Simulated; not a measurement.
Task: Nb3Sn (A15 (Cr3Si type), Pm-3n) is relaxed with plane-wave PAW PBE. What lattice parameters of the conventional cell result?

Result: a = 5.319 Å.

Measured, for comparison: a (Å) 5.289 [temperature not stated; as given in arXiv:2406.00817] against 5.319. The calculation is for a static lattice.

The PBE relaxation kept the symmetry of its start. No spin polarisation was allowed. Spin–orbit coupling is left out wherever it is not named.

Potentials: the later of the program's two PAW sets.
